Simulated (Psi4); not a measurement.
**M06-2X/def2-SVP run of C4H4O (furan)**

What is the energy change on altering one bond length of C4H4O (furan) at M06-2X/def2-SVP? 

The results are computed with Psi4 1.11.

**What was measured.**

NIST CCCBDB quotes, for the gas: dipole moment 0.66 D.

The results are compared with them further down.

## 1. The structure to begin with

C4H4O has 9 atoms, charge 0, and is taken as a singlet. As SMILES, `c1ccoc1`. The shape is that of a PBE0-D4/def2-TZVP optimisation.

Bond lengths: C1–C2 1.427 Å, C2–C3 1.353 Å, C3–O4 1.351 Å, C1–C5 1.353 Å, O4–C5 1.351 Å, C1–H6 1.078 Å, C2–H7 1.078 Å, C3–H8 1.077 Å, C5–H9 1.077 Å. Some angles: C1–C2–C3 106.0°, C2–C1–C5 106.0°, C2–C3–O4 110.5°, C3–O4–C5 107.0°, C1–C5–O4 110.5°, C1–C2–H7 127.6°, C3–C2–H7 126.5°, C2–C1–H6 127.6°, C5–C1–H6 126.5°, C2–C3–H8 133.4°.

## 2. Energy and forces at M06-2X/def2-SVP

run.py reads:

```python
import psi4

psi4.set_memory('1600 MB')
psi4.set_num_threads(1)
psi4.core.set_output_file('c4h4o.out', False)

mol = psi4.geometry("""
C      0.281100     0.977400    -0.084000
C      0.817600    -0.248800    -0.579600
C     -0.000500    -1.224800    -0.122600
O     -1.001000    -0.697400     0.616400
C     -0.817300     0.641100     0.630900
H      0.663600     1.973100    -0.240900
H      1.694300    -0.382300    -1.192800
H     -0.006600    -2.296600    -0.230700
H     -1.542600     1.212000     1.186300
units angstrom
symmetry c1
""")

psi4.set_options({
    'puream': True,
    'e_convergence': 1e-09,
    'd_convergence': 1e-08,
    'scf_type': 'pk',
    'dft_radial_points': 99,
    'dft_spherical_points': 590,
})

energy_value, wavefunction = psi4.gradient("m06-2x/def2-SVP", molecule=mol, return_wfn=True)
psi4.oeprop(wavefunction, "QUADRUPOLE", "MULLIKEN_CHARGES", "MAYER_INDICES")
print('gradient / Eh bohr^-1')
print(energy_value.np.round(6))
print(f'energy = {wavefunction.energy():.10f} Eh')
```

Launch:

```bash
python run.py
```

c4h4o.out:

```text
[...]
  Running in c1 symmetry.
[...]
  Nuclear repulsion =  161.791643893696119
[...]
  Multiplicity = 1
[...]
  Nalpha       = 18
  Nbeta        = 18
[...]
    Number of basis functions: 90
[...]
   @RKS iter   1:  -229.59720384864301    2.30064e-03   5.86951e-03 ADIIS/DIIS
[...]
   @RKS iter  11:  -229.75489292429813   -5.14433e-12   5.56925e-09 DIIS
[...]
    Orbital Energies [Eh]
    ---------------------
    Doubly Occupied:
       1A    -19.699097     2A    -10.600909     3A    -10.600881
       4A    -10.549279     5A    -10.548831     6A     -1.228439
       7A     -0.891674     8A     -0.836637     9A     -0.678716
      10A     -0.642147    11A     -0.624045    12A     -0.537709
      13A     -0.512258    14A     -0.473974    15A     -0.466871
      16A     -0.441801    17A     -0.342118    18A     -0.286119
[...]
  @RKS Final Energy:  -229.75489292429813
   => Energetics <=
    Nuclear Repulsion Energy =            161.7916438936961185
    One-Electron Energy =                -630.6183767088712102
    Two-Electron Energy =                 254.3416738686576082
    DFT Exchange-Correlation Energy =     -15.2698339777806620
    Empirical Dispersion Energy =           0.0000000000000000
    VV10 Nonlocal Energy =                  0.0000000000000000
    Total Energy =                       -229.7548929242981330
[...]
  -Total Gradient:
     Atom            X                  Y                   Z
    ------   -----------------  -----------------  -----------------
       1       -0.001758029577    -0.002336274873     0.001043824368
       2       -0.002616889869    -0.000616668945     0.001655615006
       3        0.006758826593     0.000381056453    -0.004555261033
       4       -0.003354182770    -0.002371976971     0.002081058797
       5        0.003891170806     0.006973945558    -0.002009986426
       6       -0.002077357566    -0.005372676271     0.000862072401
       7       -0.004714879032     0.000699458806     0.003291007701
       8       -0.000173373800     0.006121438901     0.000762895086
       9        0.004030493808    -0.003488824389    -0.003122823168
[...]
 Multipole Moments:
 ------------------------------------------------------------------------------------
     Multipole            Electronic (a.u.)      Nuclear  (a.u.)        Total (a.u.)
 ------------------------------------------------------------------------------------
 L = 1.  Multiply by 2.5417464519 to convert [e a0] to [Debye]
 Dipole X            :         -1.2379649            1.4060030            0.1680381
 Dipole Y            :         -0.8476275            0.9627536            0.1151261
 Dipole Z            :          0.7571477           -0.8599652           -0.1028175
 Magnitude           :                                                    0.2281716
 L = 2.  Multiply by 1.3450342976 to convert [e a0^2] to [Debye ang]
 Quadrupole XX       :        -97.5711955           76.3148320          -21.2563635
 Quadrupole XY       :         -4.5486307            3.7368738           -0.8117569
[...]
  Mulliken Charges: (a.u.)
   Center  Symbol    Alpha    Beta     Spin     Total
       1     C     3.03099  3.03099  0.00000 -0.06198
       2     C     3.03103  3.03103  0.00000 -0.06205
       3     C     2.93919  2.93919  0.00000  0.12162
       4     O     4.12906  4.12906  0.00000 -0.25813
       5     C     2.93920  2.93920  0.00000  0.12161
       6     H     0.48489  0.48489  0.00000  0.03021
       7     H     0.48489  0.48489  0.00000  0.03023
       8     H     0.48038  0.48038  0.00000  0.03925
       9     H     0.48038  0.48038  0.00000  0.03924
   Total alpha = 18.00000, Total beta = 18.00000, Total charge =  0.00000
[...]
```

On the terminal:

```text
gradient / Eh bohr^-1
[[-0.001758 -0.002336  0.001044]
 [-0.002617 -0.000617  0.001656]
 [ 0.006759  0.000381 -0.004555]
 [-0.003354 -0.002372  0.002081]
 [ 0.003891  0.006974 -0.00201 ]
 [-0.002077 -0.005373  0.000862]
 [-0.004715  0.000699  0.003291]
 [-0.000173  0.006121  0.000763]
 [ 0.00403  -0.003489 -0.003123]]
energy = -229.7548929243 Eh
```

Wall time 92 s (1 thread of Intel Xeon Platinum 8488C (Sapphire Rapids), shared host); peak memory 0.93 GiB.

## 3. The distorted shape, same level

c4h4o.py reads:

```python
import psi4

psi4.set_memory(1600000000)
psi4.set_num_threads(1)
psi4.set_output_file('output.dat', False)

mol = psi4.geometry("""
0 1
C
C 1 1.427241
C 2 1.353038 1 105.97175
O 3 1.351026 2 110.54397 1 0.02045
C 4 1.351125 3 106.97216 2 0.00097
H 1 1.07812 5 126.47466 4 -179.98944
H 2 1.078165 3 126.47256 4 -179.99805
H 3 1.077255 4 116.04578 5 -179.9941
H 5 1.6159 4 116.04028 3 179.9971
symmetry c1
""")

psi4.set_options(dict(puream=True, e_convergence=1e-09, d_convergence=1e-08, scf_type='pk', dft_radial_points=99, dft_spherical_points=590))

e_tot = psi4.gradient('m06-2x/def2-SVP')
print('gradient / Eh bohr^-1')
print(e_tot.np.round(6))
```

Launch:

```bash
python c4h4o.py
```

output.dat, shortened:

```text
[...]
  Running in c1 symmetry.
[...]
  Nuclear repulsion =  159.854815001741315
[...]
  Multiplicity = 1
[...]
  Nalpha       = 18
  Nbeta        = 18
[...]
    Number of basis functions: 90
[...]
   @RKS iter   1:  -229.47753033325804   -5.53957e-02   6.35599e-03 DIIS/ADIIS
[...]
   @RKS iter  13:  -229.67208212493438   -1.59162e-12   2.77089e-09 DIIS
[...]
  @RKS Final Energy:  -229.67208212493438
   => Energetics <=
    Nuclear Repulsion Energy =            159.8548150017413150
    One-Electron Energy =                -626.6859221851541406
    Two-Electron Energy =                 252.3680602092654794
    DFT Exchange-Correlation Energy =     -15.2090351507870309
    Empirical Dispersion Energy =           0.0000000000000000
    VV10 Nonlocal Energy =                  0.0000000000000000
    Total Energy =                       -229.6720821249343771
[...]
 Multipole Moments:
 ------------------------------------------------------------------------------------
     Multipole            Electronic (a.u.)      Nuclear  (a.u.)        Total (a.u.)
 ------------------------------------------------------------------------------------
 L = 1.  Multiply by 2.5417464519 to convert [e a0] to [Debye]
 Dipole X            :          0.0001384           -0.0001890           -0.0000506
 Dipole Y            :         -1.4458993            1.6897882            0.2438889
 Dipole Z            :          0.4665562           -0.4215450            0.0450112
 Magnitude           :                                                    0.2480077
[...]
  -Total Gradient:
     Atom            X                  Y                   Z
    ------   -----------------  -----------------  -----------------
       1       -0.000068620748    -0.004857193020     0.009492688966
       2        0.000054581907    -0.000249391332    -0.001220094655
       3       -0.000021135429     0.004433865619     0.002159662464
       4       -0.000031565786    -0.001278530151     0.012265556727
       5        0.000022307593     0.057012733977     0.076621085794
       6       -0.000004283729    -0.004458838587     0.003407457598
       7        0.000005085664    -0.004864336222    -0.003125745157
       8       -0.000002207240     0.002963929060    -0.005399701222
       9        0.000046075527    -0.048695951403    -0.094214626774
[...]
```

The script printed:

```text
gradient / Eh bohr^-1
[[-6.9000e-05 -4.8570e-03  9.4930e-03]
 [ 5.5000e-05 -2.4900e-04 -1.2200e-03]
 [-2.1000e-05  4.4340e-03  2.1600e-03]
 [-3.2000e-05 -1.2790e-03  1.2266e-02]
 [ 2.2000e-05  5.7013e-02  7.6621e-02]
 [-4.0000e-06 -4.4590e-03  3.4070e-03]
 [ 5.0000e-06 -4.8640e-03 -3.1260e-03]
 [-2.0000e-06  2.9640e-03 -5.4000e-03]
 [ 4.6000e-05 -4.8696e-02 -9.4215e-02]]
```

Wall time 1.8 min (1 thread of Intel Xeon Platinum 8488C (Sapphire Rapids), shared host); peak memory 0.92 GiB.

## 4. Outcome

At M06-2X/def2-SVP:

| quantity | value |
| --- | --- |
| first shape: total energy | -229.75489 Eh |
| first shape: dipole moment | 0.58 D |
| first shape: HOMO energy | -7.79 eV |
| first shape: LUMO energy | 1.49 eV |
| first shape: HOMO–LUMO gap | 9.27 eV |
| first shape: largest force on an atom | 0.423 eV/Å |
| distorted shape: total energy | -229.67208 Eh |
| distorted shape: dipole moment | 0.63 D |
| distorted shape: HOMO energy | -7.84 eV |
| distorted shape: LUMO energy | 0.56 eV |
| distorted shape: HOMO–LUMO gap | 8.40 eV |
| distorted shape: largest force on an atom | 5.454 eV/Å |
| energy change with the C5–H9 bond stretched from 1.077 to 1.616 Å | 2.253 eV |

In words: With the C5–H9 bond stretched from 1.077 to 1.616 Å the energy rises by 2.25 eV (52 kcal/mol). The first shape isn't relaxed at this level, so the change isn't measured from a minimum. The largest force (first shape) is 0.42 eV/Å: the shape isn't a stationary point for this species at this level. Experiment gives 0.66 D for the dipole moment (NIST CCCBDB), so the computed value is 0.08 D (12 %) too low.
